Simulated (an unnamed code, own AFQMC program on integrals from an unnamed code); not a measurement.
**AlNH (doublet): quantum Monte Carlo beside coupled cluster at distance Al1–N2 = 1.737 Å, cc-pVDZ**

How near does AFQMC come to the top of the ladder for AlNH (doublet)?

Method: cc-pVDZ, frozen cores; program: unnamed code, Gaussian basis, and an in-house AFQMC program on its integrals; all values are calculated.

The runs, in order: PBE (unrestricted); r2SCAN (unrestricted); PBE0 (unrestricted); B3LYP (unrestricted); wB97M-V (unrestricted); B2PLYP (unrestricted); CCSD(T) on UHF; CCSDT(Q) on UHF; Phaseless AFQMC, CISD trial on UHF; Phaseless AFQMC, single-determinant trial on UHF; Free-projection AFQMC, CISD trial on UHF; CCSD(T) on ROHF; CCSDT(Q) on ROHF; Phaseless AFQMC, single-determinant trial on ROHF.

13 further runs of the same task are left out: 2 for a known fault of the program, 11 that didn't finish.

### 1 What is computed

The geometry derives from a PBE0/def2-TZVP stationary point (not a proven minimum). One bond is set to the value named and the two fragments are kept rigid.

3 atoms, charge 0, spin multiplicity 2.

Atoms are counted from 1 here; the program's logs count them from 0.

Bond lengths: Al1–N2 1.737 Å, N2–H3 1.016 Å. Angles: Al1–N2–H3 130.8°.

### 2 PBE (unrestricted)

File in.yaml:

```yaml
crystal:
  periodic: [false, false, false]
  atoms:
    - {symbol: Al, position_ang: [0.000000, 0.032676, 0.636525]}
    - {symbol: N, position_ang: [0.000000, -0.106661, -1.095305]}
    - {symbol: H, position_ang: [0.000000, 0.607486, -1.818390]}
basis:
  gaussian: {orbitals: cc-pVDZ}
magnetization: {spin_polarized: true, initial_magnetization: 1}
hamiltonian: {xc: {name: PBE}}
output: {orbitals: {seedname: orbitals}}
```

On the command line:

```console
> dft run in.yaml --threads 1 --pin off --events-out ev --progress --plain --max-ram 1382MiB
```

Standard output:

```text
Functional definition: PBE
  name "PBE"
  cite "Perdew, Burke & Ernzerhof, Phys. Rev. Lett. 77, 3865 (1996) doi:10.1103/PhysRevLett.77.3865"
  parent pbe
  parameter kappa = 0.804
  parameter beta = 0.06672455060314922
  exchange = pbe_x(kappa = kappa, mu = beta*pi^2/3)
  correlation = pbe_c(beta = beta)
362 factors; integrals over basis functions are off by at most 1.2e-3 eV
mean field evaluation 1: about -8078.5269 eV, gradient 5.7e1 eV
mean field evaluation 2: about -7926.2322 eV, gradient 1.1e2 eV
mean field evaluation 4: about -8081.7144 eV, gradient 4.4e1 eV
mean field evaluation 8: about -8095.6894 eV, gradient 4.3e-1 eV
mean field evaluation 16: about -8095.6897 eV, gradient 2.6e-4 eV
mean field evaluation 32: about -8095.1695 eV, gradient 1.5e-4 eV
mean field -8095.68967032 eV, -297.5111079286 hartree, gradient 4.0e-6 eV, S^2 0.767896; 4 other end points of the search recorded, 0 dependent functions left out
reference -8095.68969922 eV, -297.5111089909 hartree; 11, 10 occupied and 26, 27 virtual orbitals, 362 factors
Total energy: -8095.68969922 eV, -297.5111089909 hartree
```

It took 1.3 s on 1 thread of Arm Neoverse V2, shared host.

From the report: ⟨S²⟩ of the determinant 0.768 (pure doublet: 0.75).

### 3 r2SCAN (unrestricted)

in.yaml, as its differences from that of step 2:

```diff
@@ -9,3 +9,2 @@
 magnetization: {spin_polarized: true, initial_magnetization: 1}
-hamiltonian: {xc: {name: PBE}}
-output: {orbitals: {seedname: orbitals}}
+hamiltonian: {xc: {name: r2SCAN}}
```

The command is unchanged.

Standard output (excerpt; [...] marks lines left out):

```text
Functional definition: r2SCAN
  name "r2SCAN"
  cite "Furness, Kaplan, Ning, Perdew & Sun, J. Phys. Chem. Lett. 11, 8208 (2020) doi:10.1021/acs.jpclett.0c02405"
  cite "Furness, Kaplan, Ning, Perdew & Sun, J. Phys. Chem. Lett. 11, 9248 (2020) doi:10.1021/acs.jpclett.0c03077"
  parent r2scan
[...]
362 factors; integrals over basis functions are off by at most 1.2e-3 eV
[...]
mean field -8099.54000755 eV, -297.6526052121 hartree, gradient 2.5e-6 eV, S^2 0.805201; 4 other end points of the search recorded, 0 dependent functions left out
reference -8099.54001964 eV, -297.6526056562 hartree; 11, 10 occupied and 26, 27 virtual orbitals, 362 factors
Total energy: -8099.54001964 eV, -297.6526056562 hartree
```

Wall time 3.1 s (1 thread of Arm Neoverse V2, shared host).

From the report: ⟨S²⟩ of the determinant 0.805 (pure doublet: 0.75).

### 4 PBE0 (unrestricted)

in.yaml, as its differences from that of step 3:

```diff
@@ -9,2 +9,3 @@
 magnetization: {spin_polarized: true, initial_magnetization: 1}
-hamiltonian: {xc: {name: r2SCAN}}
+hamiltonian: {xc: {name: PBE0}}
+output: {orbitals: {seedname: orbitals}}
```

Same command.

Standard output (excerpt; [...] marks lines left out):

```text
Functional definition: PBE0
  name "PBE0"
  cite "Adamo & Barone, J. Chem. Phys. 110, 6158 (1999) doi:10.1063/1.478522"
  cite "Perdew, Burke & Ernzerhof, Phys. Rev. Lett. 77, 3865 (1996) doi:10.1103/PhysRevLett.77.3865"
  parent pbe
[...]
362 factors; integrals over basis functions are off by at most 1.2e-3 eV
[...]
mean field -8096.18924383 eV, -297.5294669164 hartree, gradient 7.2e-6 eV, S^2 0.797080; 1 other end points of the search recorded, 0 dependent functions left out
reference -8096.18926568 eV, -297.5294677195 hartree; 11, 10 occupied and 26, 27 virtual orbitals, 362 factors
Total energy: -8096.18926568 eV, -297.5294677195 hartree
```

Wall time 1.4 s (1 thread of Arm Neoverse V2, shared host).

From the report: ⟨S²⟩ of the determinant 0.797 (pure doublet: 0.75).

### 5 B3LYP (unrestricted)

in.yaml, as its differences from that of step 4:

```diff
@@ -9,3 +9,2 @@
 magnetization: {spin_polarized: true, initial_magnetization: 1}
-hamiltonian: {xc: {name: PBE0}}
-output: {orbitals: {seedname: orbitals}}
+hamiltonian: {xc: {name: B3LYP}}
```

The command is unchanged.

Standard output (excerpt; [...] marks lines left out):

```text
Functional definition: B3LYP
  name "B3LYP"
  cite "Stephens, Devlin, Chabalowski & Frisch, J. Phys. Chem. 98, 11623 (1994) doi:10.1021/j100096a001"
  cite "Becke, Phys. Rev. A 38, 3098 (1988) doi:10.1103/PhysRevA.38.3098"
  cite "Lee, Yang & Parr, Phys. Rev. B 37, 785 (1988) doi:10.1103/PhysRevB.37.785"
  cite "Vosko, Wilk & Nusair, Can. J. Phys. 58, 1200 (1980) doi:10.1139/p80-159"
[...]
362 factors; integrals over basis functions are off by at most 1.2e-3 eV
[...]
mean field -8101.70629452 eV, -297.7322147899 hartree, gradient 7.3e-6 eV, S^2 0.779740; 1 other end points of the search recorded, 0 dependent functions left out
reference -8101.70647210 eV, -297.7322213157 hartree; 11, 10 occupied and 26, 27 virtual orbitals, 362 factors
Total energy: -8101.70647210 eV, -297.7322213157 hartree
```

Run time: 1.3 s. Hardware: 1 thread of Arm Neoverse V2, shared host.

From the report: ⟨S²⟩ of the determinant 0.780 (pure doublet: 0.75).

### 6 wB97M-V (unrestricted)

in.yaml, as its differences from that of step 5:

```diff
@@ -9,2 +9,3 @@
 magnetization: {spin_polarized: true, initial_magnetization: 1}
-hamiltonian: {xc: {name: B3LYP}}
+hamiltonian: {xc: {name: wB97M-V}}
+output: {orbitals: {seedname: orbitals}}
```

Launched as before.

Standard output (excerpt; [...] marks lines left out):

```text
Functional definition: wB97M-V
  name "wB97M-V"
  cite "Mardirossian & Head-Gordon, J. Chem. Phys. 144, 214110 (2016) doi:10.1063/1.4952647"
  cite "Becke, J. Chem. Phys. 107, 8554 (1997) doi:10.1063/1.475007"
  cite "Vydrov & Van Voorhis, J. Chem. Phys. 133, 244103 (2010) doi:10.1063/1.3521275"
  # Of w^i u^j: cxij and so on, Table III.
[...]
  gx(w, u) = 1 - cx + cx01*u + cx10*w
  gss(w, u) = css00 + css04*u^4 + css10*w + css20*w^2 + css43*w^4*u^3
  gos(w, u) = cos00 + cos10*w + (cos20 + cos21*u)*w^2 + (cos60 + cos61*u)*w^6
[...]
      + integral(e_c_pw_mod_opposite_spin*gos(b97_w_opposite, b97_u_opposite)) + vv10(b, c)
362 factors; integrals over basis functions are off by at most 1.2e-3 eV
116 factors; integrals over basis functions are off by at most 2.0e-5 eV
[...]
mean field -8100.13085489 eV, -297.6743184514 hartree, gradient 3.0e-6 eV, S^2 0.771818; 3 other end points of the search recorded, 0 dependent functions left out
reference -8100.13088910 eV, -297.6743197084 hartree; 11, 10 occupied and 26, 27 virtual orbitals, 362 factors
Total energy: -8100.13088910 eV, -297.6743197084 hartree
```

It took 6.5 s on 1 thread of Arm Neoverse V2, shared host.

From the report: ⟨S²⟩ of the determinant 0.772 (pure doublet: 0.75).

### 7 B2PLYP (unrestricted)

in.yaml, as its differences from that of step 6:

```diff
@@ -9,3 +9,3 @@
 magnetization: {spin_polarized: true, initial_magnetization: 1}
-hamiltonian: {xc: {name: wB97M-V}}
-output: {orbitals: {seedname: orbitals}}
+hamiltonian: {xc: {name: B2PLYP}}
+correlation: {electrons: outside_noble_gas}
```

The command is unchanged.

Standard output (excerpt; [...] marks lines left out):

```text
Functional definition: B2PLYP
  name "B2PLYP"
  cite "Grimme, J. Chem. Phys. 124, 034108 (2006) doi:10.1063/1.2148954"
  cite "Becke, Phys. Rev. A 38, 3098 (1988) doi:10.1103/PhysRevA.38.3098"
  cite "Lee, Yang & Parr, Phys. Rev. B 37, 785 (1988) doi:10.1103/PhysRevB.37.785"
[...]
362 factors; integrals over basis functions are off by at most 1.2e-3 eV
[...]
mean field -8094.58182830 eV, -297.4703954853 hartree, gradient 9.8e-6 eV, S^2 0.821253; 5 other end points of the search recorded, 0 dependent functions left out
6 core orbitals not correlated: weight in the atoms' cores, before any rotation towards them, 1.000 or more for the frozen orbitals, at most 0.000 for the correlated occupied ones
reference -8094.58194114 eV, -297.4703996322 hartree; 5, 4 occupied and 26, 27 virtual orbitals, 362 factors
second order -6.56656280 eV of doubles, -0.00000000 eV of singles
Total energy: -8096.35491309 eV, -297.5355551498 hartree
```

Run time: 4.1 s. Hardware: 1 thread of Arm Neoverse V2, shared host.

From the report: ⟨S²⟩ of the determinant 0.821 (pure doublet: 0.75).

### 8 CCSD(T) on UHF

in.yaml, as its differences from that of step 7:

```diff
@@ -9,3 +9,2 @@
 magnetization: {spin_polarized: true, initial_magnetization: 1}
-hamiltonian: {xc: {name: B2PLYP}}
-correlation: {electrons: outside_noble_gas}
+correlation: {method: ccsd_t, electrons: outside_noble_gas, hamiltonian_folder: ham}
```

Same command.

Standard output (excerpt; [...] marks lines left out):

```text
Functional definition: HF
  name "HF"
  cite "Fock, Z. Phys. 61, 126 (1930) doi:10.1007/BF01340294"
  parent pbe
[...]
362 factors; integrals over basis functions are off by at most 1.2e-3 eV
[...]
mean field -8079.09016444 eV, -296.9010873391 hartree, gradient 2.7e-6 eV, S^2 0.932090; 23 other end points of the search recorded, 0 dependent functions left out
determinant -8079.09016444 eV, -296.9010873391 hartree, with singles and doubles -8084.72034282 eV, -297.1079925785 hartree
determinant -8079.05582010 eV, -296.8998252079 hartree, with singles and doubles -8084.67035576 eV, -297.1061555879 hartree
determinant -8079.04826458 eV, -296.8995475479 hartree, with singles and doubles -8084.80245054 eV, -297.1110099812 hartree
determinant -8078.04265421 eV, -296.8625920482 hartree, with singles and doubles -8084.31433378 eV, -297.0930720215 hartree
[...]
determinant -8079.05582010 eV, -296.8998252079 hartree, with singles and doubles -8084.67111457 eV, -297.1061834737 hartree
determinant -8079.04826458 eV, -296.8995475479 hartree, with singles and doubles -8084.83645814 eV, -297.1122597378 hartree
determinant -8078.04265421 eV, -296.8625920482 hartree, with singles and doubles -8084.52741598 eV, -297.1009026476 hartree
determinant -8077.97058712 eV, -296.8599436315 hartree, with singles and doubles -8084.66354761 eV, -297.1059053928 hartree
6 core orbitals not correlated: weight in the atoms' cores, before any rotation towards them, 1.000 or more for the frozen orbitals, at most 0.000 for the correlated occupied ones
reference -8079.04826458 eV, -296.8995475479 hartree; 5, 4 occupied and 26, 27 virtual orbitals, 362 factors
second order -4.85960449 eV of doubles, -0.00000000 eV of singles
cycle   1  -5.78819019 eV  change    3.4e-6 eV  update   4.1e-6
perturbative correction -0.20588086 eV, -0.0075659821 hartree
Total energy: -8085.04233563 eV, -297.1198255960 hartree
```

It took 6 s on 1 thread of Arm Neoverse V2, shared host.

From the report: ⟨S²⟩ of the determinant 0.959 (pure doublet: 0.75); correlation -5.9941 eV; T1 0.070; largest double amplitude 0.08.

This run also writes the integrals to the folder ham.

### 9 CCSDT(Q) on UHF

in.yaml, as its differences from that of step 8:

```diff
@@ -9,2 +9,2 @@
 magnetization: {spin_polarized: true, initial_magnetization: 1}
-correlation: {method: ccsd_t, electrons: outside_noble_gas, hamiltonian_folder: ham}
+correlation: {method: ccsdt_q, electrons: outside_noble_gas}
```

Same command.

Standard output (excerpt; [...] marks lines left out):

```text
Functional definition: HF
  name "HF"
  cite "Fock, Z. Phys. 61, 126 (1930) doi:10.1007/BF01340294"
  parent pbe
[...]
685 factors; integrals over basis functions are off by at most 1.2e-7 eV
[...]
mean field -8079.09024527 eV, -296.9010903096 hartree, gradient 2.7e-6 eV, S^2 0.932094; 22 other end points of the search recorded, 0 dependent functions left out
determinant -8079.09024527 eV, -296.9010903096 hartree, with singles and doubles -8084.72042753 eV, -297.1079956914 hartree
determinant -8079.05589922 eV, -296.8998281156 hartree, with singles and doubles -8084.67044218 eV, -297.1061587635 hartree
determinant -8079.04834510 eV, -296.8995505068 hartree, with singles and doubles -8084.80253452 eV, -297.1110130676 hartree
determinant -8078.04274283 eV, -296.8625953048 hartree, with singles and doubles -8084.31440513 eV, -297.0930746433 hartree
[...]
determinant -8079.04834510 eV, -296.8995505068 hartree, with singles and doubles -8084.83654075 eV, -297.1122627735 hartree
determinant -8078.04274283 eV, -296.8625953048 hartree, with singles and doubles -8084.52749352 eV, -297.1009054973 hartree
determinant -8077.97067338 eV, -296.8599468014 hartree, with singles and doubles -8084.66363011 eV, -297.1059084246 hartree
6 core orbitals not correlated: weight in the atoms' cores, before any rotation towards them, 1.000 or more for the frozen orbitals, at most 0.000 for the correlated occupied ones
reference -8079.04834510 eV, -296.8995505068 hartree; 5, 4 occupied and 26, 27 virtual orbitals, 685 factors
second order -4.85961925 eV of doubles, -0.00000000 eV of singles
cycle   1  -5.27688282 eV  change   -4.2e-1 eV  update   9.9e-2
[...]
cycle  30  -6.05912555 eV  change   -2.4e-7 eV  update   1.9e-7
perturbative correction -0.03352762 eV, -0.0012321173 hartree
Total energy: -8085.14099827 eV, -297.1234513809 hartree
```

It took 17 s on 1 thread of Arm Neoverse V2, shared host.

From the report: ⟨S²⟩ of the determinant 0.959 (pure doublet: 0.75); correlation -6.0927 eV; T1 0.086; largest double amplitude 0.11.

### 10 Phaseless AFQMC, CISD trial on UHF

It reads the integrals that the CCSD(T) run on this determinant wrote.

On the command line:

```console
> afqmc ham --method phaseless --trial cisd --walkers 60 --populations 1 --least-time 40 --time-step 0.005 --steps-per-block 50 --equilibration-blocks 28 --max-blocks 300 --target-error 0.00036 --factor-cut 1e-05 --start spin_pure --seed 7556 --release-times 0.24,0.51,0.99,1.62,2.4 --release-step 0.03 --release-every 4 --taylor-order 6
```

Standard output:

```text
orbitals 31  electrons 5 4  factors 227 of 362
reference energy -296.89954755 Eh
CCSD correlation -0.21271178 Eh in 18 cycles, weight of the determinant in the CISD state 0.7973
energy of the start -297.102795 Eh
 block  time / (1/Eh)  mean weight  energy / Eh
     1     0.250  0.9969  -297.105278
     2     0.500  1.0000  -297.108930
     3     0.750  0.9998  -297.109873
     4     1.000  0.9999  -297.110312
     5     1.250  1.0000  -297.120107
     6     1.500  1.0019  -297.119550
     7     1.750  0.9989  -297.123137
     8     2.000  0.9991  -297.122631
     9     2.250  1.0008  -297.122762
    10     2.500  0.9979  -297.114383
    17     4.250  1.0013  -297.129980
    25     6.250  0.9983  -297.120652
    33     8.250  1.0009  -297.128467
    41    10.250  1.0024  -297.118460
    49    12.250  0.9991  -297.129321
    57    14.250  1.0009  -297.125535
    65    16.250  0.9983  -297.115270
    73    18.250  1.0027  -297.112853
    81    20.250  0.9971  -297.126078
    89    22.250  1.0006  -297.114880
    97    24.250  1.0005  -297.122832
   105    26.250  1.0001  -297.111281
   113    28.250  0.9984  -297.116993
   121    30.250  1.0014  -297.119424
   129    32.250  0.9994  -297.124031
   137    34.250  0.9996  -297.114212
   145    36.250  0.9996  -297.121849
   153    38.250  1.0005  -297.121164
   161    40.250  0.9915  -297.128155
   169    42.250  1.0036  -297.124113
   177    44.250  1.0011  -297.122811
   185    46.250  0.9980  -297.125669
   193    48.250  0.9983  -297.144902
   201    50.250  1.0006  -297.125844
   209    52.250  0.9984  -297.124158
   217    54.250  1.0005  -297.126090
   225    56.250  1.0033  -297.114630
   233    58.250  0.9986  -297.114415
   241    60.250  1.0008  -297.114465
   249    62.250  0.9991  -297.112021
   257    64.250  0.9988  -297.116339
   265    66.250  1.0023  -297.130082
   273    68.250  1.0005  -297.112870
   281    70.250  0.9982  -297.121666
   289    72.250  0.9994  -297.126107
   297    74.250  0.9995  -297.123940
   305    76.250  0.9988  -297.122452
   313    78.250  1.0030  -297.115868
   321    80.250  1.0013  -297.128299
blocks merged  error / Eh  count
     1  0.000396  300
     2  0.000442  150
     4  0.000487  75
     8  0.000540  37
    16  0.000591  18
    32  0.000462  9
released: time / (1/Eh)  energy / Eh  error  mean overlap
  0.24  -297.120651  0.000659  1.0048
  0.51  -297.121370  0.000665  0.9936
  0.99  -297.120888  0.000745  1.0095
  1.62  -297.121941  0.000918  0.9913
  2.40  -297.121201  0.001063  1.0027
energy -297.120724 +/- 0.000591 Eh
```

Hardware: 1 thread of Arm Neoverse V2, shared host.

Energy -8085.0668 ± 0.0161 eV. Caveats: constraint bias not in the error; error above the target.

### 11 Phaseless AFQMC, single-determinant trial on UHF

It reads the integrals that the CCSD(T) run on this determinant wrote.

On the command line:

```console
> afqmc ham --method phaseless --trial hf --walkers 120 --populations 1 --least-time 40 --time-step 0.005 --steps-per-block 20 --equilibration-blocks 112 --max-blocks 600 --target-error 0.00108 --factor-cut 1e-05 --start spin_pure --seed 3543 --taylor-order 6
```

Standard output:

```text
orbitals 31  electrons 5 4  factors 227 of 362
reference energy -296.89954755 Eh
CCSD correlation -0.21271178 Eh in 18 cycles, weight of the determinant in the CISD state 0.7973
energy of the start -296.902886 Eh
 block  time / (1/Eh)  mean weight  energy / Eh
     1     0.100  0.9997  -296.948409
     2     0.200  1.0014  -296.984593
     3     0.300  1.0019  -297.005227
     4     0.400  1.0020  -297.029831
     5     0.500  1.0026  -297.042035
     6     0.600  1.0000  -297.064596
     7     0.700  1.0002  -297.067892
     8     0.800  1.0016  -297.068392
     9     0.900  0.9998  -297.077289
    10     1.000  1.0001  -297.086664
    18     1.800  1.0009  -297.102852
    35     3.500  1.0008  -297.150304
    52     5.200  1.0001  -297.125449
    69     6.900  1.0002  -297.100946
    86     8.600  1.0008  -297.107659
   103    10.300  1.0011  -297.148079
   120    12.000  1.0010  -297.110739
   137    13.700  0.9972  -297.123923
   154    15.400  1.0006  -297.149165
   171    17.100  0.9991  -297.120565
   188    18.800  0.9989  -297.117069
   205    20.500  0.9979  -297.124194
   222    22.200  0.9990  -297.125562
   239    23.900  0.9999  -297.151582
   256    25.600  1.0017  -297.110886
   273    27.300  1.0001  -297.115723
   290    29.000  1.0000  -297.104916
   307    30.700  0.9997  -297.108900
   324    32.400  1.0015  -297.087134
   341    34.100  1.0013  -297.099505
   358    35.800  0.9995  -297.126862
   375    37.500  1.0004  -297.109695
   392    39.200  0.9999  -297.121463
   409    40.900  1.0008  -297.117608
   426    42.600  1.0001  -297.159823
   443    44.300  0.9974  -297.107463
   460    46.000  0.9995  -297.121946
   477    47.700  0.9996  -297.096559
   494    49.400  1.0000  -297.134723
   511    51.100  0.9990  -297.120585
   528    52.800  0.9994  -297.135695
   545    54.500  1.0012  -297.120986
   562    56.200  1.0001  -297.100467
   579    57.900  0.9997  -297.075662
   596    59.600  1.0029  -297.100395
   613    61.300  1.0011  -297.114852
   630    63.000  1.0013  -297.144728
   647    64.700  1.0016  -297.099897
   664    66.400  0.9993  -297.145225
   681    68.100  1.0007  -297.113163
   698    69.800  0.9996  -297.147945
blocks merged  error / Eh  count
     1  0.000792  600
     2  0.001020  300
     4  0.001321  150
     8  0.001634  75
    16  0.001855  37
    32  0.002119  18
    64  0.001446  9
energy -297.121246 +/- 0.002119 Eh
```

Energy -8085.0810 ± 0.0577 eV. Caveats: constraint bias not in the error; error above the target.

### 12 Free-projection AFQMC, CISD trial on UHF

It reads the integrals that the CCSD(T) run on this determinant wrote.

On the command line:

```console
> afqmc ham --method free --trial cisd --walkers 60 --time-step 0.03 --max-blocks 80 --target-error 0.00036 --factor-cut 1e-05 --seed 8212 --times 0,0.3,0.6,1.2,1.8,2.4,3.6,4.8,6 --taylor-order 8
```

Standard output:

```text
orbitals 31  electrons 5 4  factors 227 of 362
reference energy -296.89954755 Eh
CCSD correlation -0.21271178 Eh in 18 cycles, weight of the determinant in the CISD state 0.7973
repeat  energy at the last time / Eh  error
    10  -297.117606  0.004685
    20  -297.122878  0.003973
    30  -297.123026  0.003352
    40  -297.124112  0.002787
    50  -297.122787  0.002415
    60  -297.122489  0.002089
    70  -297.121651  0.001914
    80  -297.120823  0.001806
time / (1/Eh)  energy / Eh  error  mean overlap
  0.00  -297.112053  0.000381  1.2547
  0.30  -297.116872  0.000385  1.2571
  0.60  -297.119757  0.000394  1.2462
  1.20  -297.120936  0.000457  1.2478
  1.80  -297.121663  0.000596  1.2625
  2.40  -297.121923  0.000772  1.2765
  3.60  -297.120117  0.000845  1.3553
  4.80  -297.121852  0.001149  1.3098
  6.00  -297.120823  0.001806  1.3702
energy -297.120823 +/- 0.001806 Eh
```

Energy -8085.0695 ± 0.0491 eV. The run doesn't count as converged. Caveats: remainder of the start not in the error; start is not spin pure; error above the target.

(Continued in part 2 of 2.)
